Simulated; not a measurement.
According to PBEsol in a plane-wave PAW code, V in the bcc (W type) structure (Im-3m) relaxes to a = 2.958 Å.

Electronic character: metallic (no gap). The magnetic state found is non-magnetic (starting moments vanished).

The bulk modulus is 197 GPa. The relaxed-ion elastic constants in GPa are C11 = 293, C12 = 150, C44 = 21.6. The elastic constants imply a Debye temperature near 336 K.

Measured, for comparison: a (Å) 3.021 [static lattice; 0 K; as given in Daniel Mejia-Rodriguez, S. B. Trickey, Physical review. B. (2018), arXiv:1807.09216] against 2.958; B₀ (GPa) 161 [static lattice; 0 K; as given in H. Levämäki, M. P. J. Punkkinen, K. Kokko et al., Physical Review B (2014), arXiv:1402.3671] against 197; C11 (GPa) 232 [0 K or low temperature; 0 K; as given in Rui Wang, Xiaoxiao Ma, Linfeng Zhang et al., Physical Review Materials (2022), arXiv:2209.12322] against 293. The calculation is for a static lattice.

The PBEsol relaxation kept the symmetry of its start. The workflow began spin-polarised and lost its moments. The volume moved by 22 % from the start of the relaxation. As this level gives no gap, shear constants depend on the k-mesh and smearing (Fermi–Dirac, 0.1 eV here). On the denser mesh and wider smearing of the elastic run this cell carries a stress of 0.4 GPa.

Potentials: the earlier of the program's two PAW sets. The files were generated under PBE; for other functionals the program regenerates the frozen cores, and for LDA and PBEsol the local potential too.
